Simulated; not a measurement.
# BSiNH+ (triplet): correlated methods under varied settings

Aim: run BSiNH+ (triplet) at one geometry under a spread of methods and options, and see what each costs and gives.

Program: an electronic-structure code, Gaussian basis. Level of theory: the settings change from run to run. These are calculated values, not measurements.

18 further runs of the same task are left out: 8 that didn't finish, 10 set aside as unsound or not needed. Runs told in other sessions of the task aren't counted.

### Step 1. What is computed

The geometry is a PBE0/def2-TZVP stationary point (not a proven minimum) of the parent state, kept for this charge and spin.

4 atoms, charge 1, spin multiplicity 3.

Atoms are counted from 1 here; the program's logs count them from 0.

Bond lengths: B1–Si2 1.920 Å, Si2–N3 1.668 Å, Si2–H4 1.486 Å. Angles: B1–Si2–N3 121.8°, B1–Si2–H4 115.6°, N3–Si2–H4 122.6°.

### Step 2. CCSD(T) on ROHF/6-31G

Input file in.yaml:

```yaml
crystal:
  periodic: [false, false, false]
  atoms:
    - {symbol: B, position_ang: [0.000000, -0.564500, 1.717940]}
    - {symbol: Si, position_ang: [0.000000, 0.370053, 0.040934]}
    - {symbol: N, position_ang: [0.000000, -0.439646, -1.417676]}
    - {symbol: H, position_ang: [0.000000, 1.852957, 0.133591]}
basis:
  gaussian: {orbitals: 6-31G}
total_charge: 1
magnetization: {spin_polarized: false, initial_magnetization: 2}
correlation: {method: ccsd_t, electrons: valence, diis_vectors: 1}
```

Launch:

```
$ dft run in.yaml --threads 1 --pin off --events-out ev --progress --plain --max-ram 2393MiB
```

Standard output (excerpt; [...] marks lines left out):

```text
Functional definition: HF
  name "HF"
  cite "Fock, Z. Phys. 61, 126 (1930) doi:10.1007/BF01340294"
  parent pbe
[...]
430 factors; integrals over basis functions are off by at most 2.0e-4 eV
[...]
mean field -10013.92941946 eV, -368.0051184801 hartree, gradient 2.0e-6 eV, S^2 2.000000; 23 other end points of the search recorded, 0 dependent functions left out
[...]
determinant -10013.92941946 eV, -368.0051184801 hartree, with singles and doubles -10019.72866089 eV, -368.2182366717 hartree
determinant -10013.35606145 eV, -367.9840479616 hartree, with singles and doubles -10018.33347473 eV, -368.1669645262 hartree
determinant -10013.19111747 eV, -367.9779863822 hartree, with singles and doubles -10018.11098643 eV, -368.1587882318 hartree
determinant -10012.75121140 eV, -367.9618201323 hartree, with singles and doubles -10017.72399371 eV, -368.1445665116 hartree
determinant -10012.73243696 eV, -367.9611301846 hartree, with singles and doubles -10018.95528093 eV, -368.1898154823 hartree
determinant -10012.67794679 eV, -367.9591277076 hartree, with singles and doubles -10017.94350279 eV, -368.1526333214 hartree
determinant -10012.07431560 eV, -367.9369446707 hartree, with singles and doubles -10017.91935051 eV, -368.1517457418 hartree
determinant -10011.88344782 eV, -367.9299304090 hartree, with singles and doubles -10017.85926434 eV, -368.1495376154 hartree
determinant -10011.62785710 eV, -367.9205376232 hartree, with singles and doubles -10017.82183113 eV, -368.1481619706 hartree
determinant -10011.48945568 eV, -367.9154514650 hartree, with singles and doubles -10018.08078637 eV, -368.1576784000 hartree
determinant -10011.47386711 eV, -367.9148785957 hartree, with singles and doubles -10016.39274439 eV, -368.0956440014 hartree
determinant -10011.17592048 eV, -367.9039292590 hartree, with singles and doubles -10017.96579589 eV, -368.1534525778 hartree
determinant -10010.87793137 eV, -367.8929783609 hartree, with singles and doubles -10015.05920268 eV, -368.0466372476 hartree
determinant -10010.43115743 eV, -367.8765597217 hartree, with singles and doubles -10016.61841205 eV, -368.1039371349 hartree
determinant -10013.79170121 eV, -368.0000574277 hartree, with singles and doubles -10019.71142328 eV, -368.2176032011 hartree
determinant -10013.79170121 eV, -368.0000574277 hartree, with singles and doubles -10019.74558704 eV, -368.2188586963 hartree
determinant -10013.92941946 eV, -368.0051184801 hartree, with singles and doubles -10019.76838184 eV, -368.2196963897 hartree
unrestricted determinant -10015.17551158 eV, -368.0509115209 hartree, S^2 2.8052
7 core orbitals not correlated: weight in the atoms' cores, before any rotation towards them, 1.000 or more for the frozen orbitals, at most 0.000 for the correlated occupied ones
reference -10013.92941946 eV, -368.0051184801 hartree; 7, 5 occupied and 19, 21 virtual orbitals, 430 factors
second order -4.89375640 eV of doubles, -0.03603301 eV of singles
cycle   1  -5.83896777 eV  change   -5.4e-6 eV  update   4.8e-6
perturbative correction -0.33078807 eV, -0.0121562374 hartree
Total energy: -10020.09917531 eV, -368.2318528254 hartree
```

Wall time 6 s (1 thread of Arm Neoverse V2, shared host).

From the report: correlation -6.1698 eV; T1 0.053; largest double amplitude 0.18.

### Step 3. NEVPT2(8,5)/STO-3G

in.yaml: that of step 2 with these lines changed.

```diff
@@ -8,5 +8,7 @@
 basis:
-  gaussian: {orbitals: 6-31G}
+  gaussian: {orbitals: STO-3G}
 total_charge: 1
 magnetization: {spin_polarized: false, initial_magnetization: 2}
-correlation: {method: ccsd_t, electrons: valence, diis_vectors: 1}
+correlation: {method: sc_nevpt2, electrons: valence, active_space: {window: {electrons: 8, orbitals: 5}, states: [{multiplicity: 3, weights: [1, 0.5, 1]}]}}
+scf: {lower_state_search: light}
+output: {forces: true}
```

The command is unchanged.

Standard output (excerpt; [...] marks lines left out):

```text
Functional definition: HF
  name "HF"
  cite "Fock, Z. Phys. 61, 126 (1930) doi:10.1007/BF01340294"
  parent pbe
[...]
355 factors; integrals over basis functions are off by at most 2.5e-8 eV
[...]
mean field -9899.88200526 eV, -363.8139533121 hartree, gradient 1.6e-6 eV, S^2 2.000000; 15 other end points of the search recorded, 0 dependent functions left out
reference -9899.88200526 eV, -363.8139533121 hartree; 14, 12 occupied and 6, 8 virtual orbitals, 355 factors
state -9899.81064265 eV, -363.8113307847 hartree
state -9898.61115156 eV, -363.7672503003 hartree
state -9897.05318860 eV, -363.7099962176 hartree
state -9899.81064265 eV, -363.8113307847 hartree; corrected -9901.66027894 eV, -363.8793036645 hartree
state -9898.61115156 eV, -363.7672503003 hartree; corrected -9900.90697816 eV, -363.8516203717 hartree
state -9897.05318860 eV, -363.7099962176 hartree; corrected -9898.83765430 eV, -363.7755741225 hartree
[...]
state -9897.26240653 eV, -363.7176848346 hartree; corrected -9900.84876358 eV, -363.8494810253 hartree
state -9896.79866538 eV, -363.7006426615 hartree; corrected -9899.87175892 eV, -363.8135767663 hartree
the orbitals are reached from a further start. From the first start the search ends at -9898.46744710 eV, -363.7619692586 hartree
[...]
WARN: the results are in doubt because another end's mean lies 0.453 eV lower, and its corrected mean 0.829 eV higher
Total energy: -9901.20953070 eV, -363.8627389722 hartree
Atom 0 at     0.000000    -0.564500     1.717940 Å, force    -0.000000    -0.823625     1.142550 eV/Å
Atom 1 at     0.000000     0.370053     0.040934 Å, force    -0.000000     2.125493    -1.139924 eV/Å
Atom 2 at     0.000000    -0.439646    -1.417676 Å, force    -0.000000    -0.417292    -0.094716 eV/Å
Atom 3 at     0.000000     1.852957     0.133591 Å, force     0.000000    -0.884576     0.092090 eV/Å
Dipole moment:    -0.000000    -0.027236     0.948776 e Å
In doubt: another end's mean lies 0.453 eV lower, and its corrected mean 0.829 eV higher
```

It took 1.8 s on 1 thread of Arm Neoverse V2, shared host.

From the report: 17 determinants; active occupations (of the averaged states) 2.00, 1.80, 1.60, 1.59, 1.01. Mind the lines of doubt at the end of the log.

### Step 4. NEVPT2(4,3)/STO-3G

in.yaml: that of step 3 with these lines changed.

```diff
@@ -11,4 +11,3 @@
 magnetization: {spin_polarized: false, initial_magnetization: 2}
-correlation: {method: sc_nevpt2, electrons: valence, active_space: {window: {electrons: 8, orbitals: 5}, states: [{multiplicity: 3, weights: [1, 0.5, 1]}]}}
-scf: {lower_state_search: light}
+correlation: {method: sc_nevpt2, electrons: valence, active_space: {window: {electrons: 4, orbitals: 3}, states: [{multiplicity: 3, weights: [1, 1]}], root: 0}}
 output: {forces: true}
```

The command is unchanged.

Standard output (excerpt; [...] marks lines left out):

```text
Functional definition: HF
  name "HF"
  cite "Fock, Z. Phys. 61, 126 (1930) doi:10.1007/BF01340294"
  parent pbe
[...]
355 factors; integrals over basis functions are off by at most 2.5e-8 eV
[...]
mean field -9899.88200526 eV, -363.8139533121 hartree, gradient 1.6e-6 eV, S^2 2.000000; 15 other end points of the search recorded, 0 dependent functions left out
reference -9899.88200526 eV, -363.8139533121 hartree; 14, 12 occupied and 6, 8 virtual orbitals, 355 factors
state -9899.78733354 eV, -363.8104741907 hartree
state -9898.67143321 eV, -363.7694656101 hartree
state -9899.78733354 eV, -363.8104741907 hartree; corrected -9901.80458196 eV, -363.8846067027 hartree
state -9898.67143321 eV, -363.7694656101 hartree; corrected -9901.16934463 eV, -363.8612621615 hartree
state -9899.49209406 eV, -363.7996243400 hartree
state -9897.48246688 eV, -363.7257719033 hartree
[...]
state -9899.49209406 eV, -363.7996243400 hartree; corrected -9903.31190846 eV, -363.9399999301 hartree
state -9897.48246688 eV, -363.7257719033 hartree; corrected -9900.92177449 eV, -363.8521641265 hartree
the orbitals are reached from a further start. From the first start the search ends at -9899.22868879 eV, -363.7899443748 hartree
[...]
WARN: the results are in doubt because another end's mean lies 0.742 eV lower, and its corrected mean 0.630 eV higher
Total energy: -9903.31190846 eV, -363.9399999301 hartree
Atom 0 at     0.000000    -0.564500     1.717940 Å, force     0.000000     0.250432    -0.688242 eV/Å
Atom 1 at     0.000000     0.370053     0.040934 Å, force    -0.000000     2.609550     3.448669 eV/Å
Atom 2 at     0.000000    -0.439646    -1.417676 Å, force    -0.000000    -1.876645    -2.842361 eV/Å
Atom 3 at     0.000000     1.852957     0.133591 Å, force    -0.000000    -0.983337     0.081934 eV/Å
Dipole moment:     0.000000    -0.180292     1.240540 e Å
In doubt: another end's mean lies 0.742 eV lower, and its corrected mean 0.630 eV higher
```

Wall time 1.2 s (1 thread of Arm Neoverse V2, shared host).

From the report: 5 determinants; active occupations (of the averaged states) 1.50, 1.50, 1.00. The program marks this result as in doubt; its last lines say why.

### Step 5. CCSDT(Q) on UHF/STO-3G

Input file in.yaml:

```yaml
crystal:
  periodic: [false, false, false]
  atoms:
    - {symbol: B, position_ang: [0.000000, -0.564500, 1.717940]}
    - {symbol: Si, position_ang: [0.000000, 0.370053, 0.040934]}
    - {symbol: N, position_ang: [0.000000, -0.439646, -1.417676]}
    - {symbol: H, position_ang: [0.000000, 1.852957, 0.133591]}
basis:
  gaussian: {orbitals: STO-3G}
total_charge: 1
magnetization: {spin_polarized: true, initial_magnetization: 2}
correlation: {method: ccsdt_q, electrons: outside_noble_gas, diis_vectors: 2}
accuracy: high
```

Launched as before.

Standard output (excerpt; [...] marks lines left out):

```text
Functional definition: HF
  name "HF"
  cite "Fock, Z. Phys. 61, 126 (1930) doi:10.1007/BF01340294"
  parent pbe
[...]
361 factors; integrals over basis functions are off by at most 1.1e-8 eV
[...]
mean field -9901.34286296 eV, -363.8676388427 hartree, gradient 2.2e-8 eV, S^2 2.833172; 36 other end points of the search recorded, 0 dependent functions left out
determinant -9901.34286296 eV, -363.8676388427 hartree, with singles and doubles -9904.46280324 eV, -363.9822945330 hartree
determinant -9900.81135352 eV, -363.8481062310 hartree, with singles and doubles -9904.23094947 eV, -363.9737740641 hartree
determinant -9900.67134984 eV, -363.8429611907 hartree, with singles and doubles -9903.22142845 eV, -363.9366748511 hartree
determinant -9900.65451992 eV, -363.8423427022 hartree, with singles and doubles -9903.16530276 eV, -363.9346122698 hartree
[...]
determinant -9901.34286296 eV, -363.8676388427 hartree, with singles and doubles -9904.65229098 eV, -363.9892580792 hartree
determinant -9900.81135352 eV, -363.8481062310 hartree, with singles and doubles -9904.59534894 eV, -363.9871654977 hartree
determinant -9899.74831676 eV, -363.8090403505 hartree, with singles and doubles -9904.53685620 eV, -363.9850159290 hartree
7 core orbitals not correlated: weight in the atoms' cores, before any rotation towards them, 0.999 or more for the frozen orbitals, at most 0.000 for the correlated occupied ones
reference -9901.34286296 eV, -363.8676388427 hartree; 7, 5 occupied and 6, 8 virtual orbitals, 361 factors
second order -1.77933437 eV of doubles, -0.00000000 eV of singles
cycle   1  -2.30562480 eV  change   -5.3e-1 eV  update   1.0e-1
[...]
cycle 269  -3.68240637 eV  change  -5.0e-11 eV  update  1.1e-10
perturbative correction -0.06565500 eV, -0.0024127767 hartree
Total energy: -9905.09092433 eV, -364.0053775574 hartree
```

Run time: 9.5 s. Hardware: 1 thread of Arm Neoverse V2, shared host.

From the report: ⟨S²⟩ of the determinant 2.833 (pure triplet: 2.00); correlation -3.7481 eV; T1 0.096; largest double amplitude 0.35. The determinant of CCSDT(Q) (⟨S²⟩ 2.83) is far from a pure spin state, so its energy mixes those of several spin states; high orders of coupled cluster remove much of that, low ones don't.

### Step 6. BCCD(T) on ROHF/cc-pVDZ

in.yaml: that of step 5 with these lines changed.

```diff
@@ -8,6 +8,6 @@
 basis:
-  gaussian: {orbitals: STO-3G}
+  gaussian: {orbitals: cc-pVDZ}
 total_charge: 1
-magnetization: {spin_polarized: true, initial_magnetization: 2}
-correlation: {method: ccsdt_q, electrons: outside_noble_gas, diis_vectors: 2}
+magnetization: {spin_polarized: false, initial_magnetization: 2}
+correlation: {method: bccd_t, electrons: outside_noble_gas}
 accuracy: high
```

The command is unchanged.

Standard output (excerpt; [...] marks lines left out):

```text
Functional definition: HF
  name "HF"
  cite "Fock, Z. Phys. 61, 126 (1930) doi:10.1007/BF01340294"
  parent pbe
[...]
1109 factors; integrals over basis functions are off by at most 3.3e-9 eV
[...]
mean field -10016.45578094 eV, -368.0979605520 hartree, gradient 3.0e-8 eV, S^2 2.000000; 23 other end points of the search recorded, 0 dependent functions left out
[...]
determinant -10016.45578094 eV, -368.0979605520 hartree, with singles and doubles -10024.74322811 eV, -368.4025186179 hartree
determinant -10016.17066087 eV, -368.0874825827 hartree, with singles and doubles -10023.74039665 eV, -368.3656652416 hartree
determinant -10015.87831013 eV, -368.0767388910 hartree, with singles and doubles -10023.25756262 eV, -368.3479214183 hartree
determinant -10015.49009120 eV, -368.0624721087 hartree, with singles and doubles -10022.98674383 eV, -368.3379690114 hartree
[...]
determinant -10014.02693486 eV, -368.0087021049 hartree, with singles and doubles -10023.30534568 eV, -368.3496774134 hartree
determinant -10013.85725045 eV, -368.0024663177 hartree, with singles and doubles -10020.76914077 eV, -368.2564736019 hartree
determinant -10013.17942394 eV, -367.9775566532 hartree, with singles and doubles -10022.21038470 eV, -368.3094383394 hartree
unrestricted determinant -10017.83341623 eV, -368.1485877149 hartree, S^2 2.8530
7 core orbitals not correlated: weight in the atoms' cores, before any rotation towards them, 1.000 or more for the frozen orbitals, at most 0.000 for the correlated occupied ones
reference -10016.45578094 eV, -368.0979605520 hartree; 7, 5 occupied and 37, 39 virtual orbitals, 1109 factors
second order -7.13825367 eV of doubles, -0.09243393 eV of singles
cycle   1  -8.20042056 eV  change    8.7e-2 eV  update   4.9e-2
[...]
cycle  53  -8.31056962 eV  change  -1.6e-10 eV  update  9.8e-10
perturbative correction -0.48456999 eV, -0.0178076188 hartree
Total energy: -10025.25092056 eV, -368.4211759713 hartree
```

Run time: 33 s. Hardware: 1 thread of Arm Neoverse V2, shared host; peak memory 0.26 GiB.

From the report: correlation -8.7951 eV; largest double amplitude 0.13.

### Step 7. The runs in one table

 † marks a result that the program doubts.

```
                                           level         correlated  functions  energy (eV)   time
                           CCSD(T) on ROHF/6-31G            valence         33  -10020.0992    6 s
   NEVPT2(8,5)/STO-3G (mean of several states) †            valence         20   -9901.2095  1.8 s
NEVPT2(4,3)/STO-3G (lowest root of an average) †            valence         20   -9903.3119  1.2 s
                          CCSDT(Q) on UHF/STO-3G  outside noble gas         20   -9905.0909  9.5 s
                         BCCD(T) on ROHF/cc-pVDZ  outside noble gas         51  -10025.2509   33 s
```

### Step 8. Results

| quantity | value |
| --- | --- |
| runs | 5 |
| quickest | NEVPT2(4,3)/STO-3G (lowest root of an average) †, 1.2 s |
| slowest | BCCD(T) on ROHF/cc-pVDZ, 33 s |

**Reading.** Total energies in different bases, with other cores or another treatment of relativity can't be set against each other. BCCD(T) on ROHF/cc-pVDZ took 27 times as long as NEVPT2(4,3)/STO-3G (lowest root of an average) †; the jobs differ in more than the method.
